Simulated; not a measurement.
Q: Si₂Mo (MoSi2 or CaC2 type, space group No. 139) is relaxed with DFT-r²SCAN with PAW potentials. What lattice parameters of the conventional cell result?

A: a = 3.202 Å, c = 7.820 Å.

Q: Give the free coordinates with the occupied sites.

A: In one choice of origin and axes:

```json
[
 {"atom": "Si", "site": "4e", "symmetry": "4mm", "x": "0.0000", "y": "0.0000", "z": "0.3353"},
 {"atom": "Mo", "site": "2a", "symmetry": "4/mmm", "x": "0.0000", "y": "0.0000", "z": "0.0000"}
]
```

Q: Is it a metal or does it have a gap at this level?

A: No gap at this level.

Measured, for comparison: a (Å) 3.205 [temperature not stated; as given in Orest Pavlosiuk, Przemysław Wojciech Swatek, Jian-Ping Wang et al., Physical review. B. (2022), arXiv:2202.05362] against 3.202; c (Å) 7.845 [temperature not stated; as given in Orest Pavlosiuk, Przemysław Wojciech Swatek, Jian-Ping Wang et al., Physical review. B. (2022), arXiv:2202.05362] against 7.820. The calculation is for a static lattice.

Space group I4/mmm (MoSi2 or CaC2 type). Symmetry was held in the r²SCAN relaxation. The run is not spin-polarised. Scalar-relativistic: spin–orbit coupling is off unless named, which matters more the heavier the elements.

Potentials: the earlier of the program's two PAW sets. The files were generated under PBE; for other functionals the program regenerates the frozen cores, and for LDA and PBEsol the local potential too.
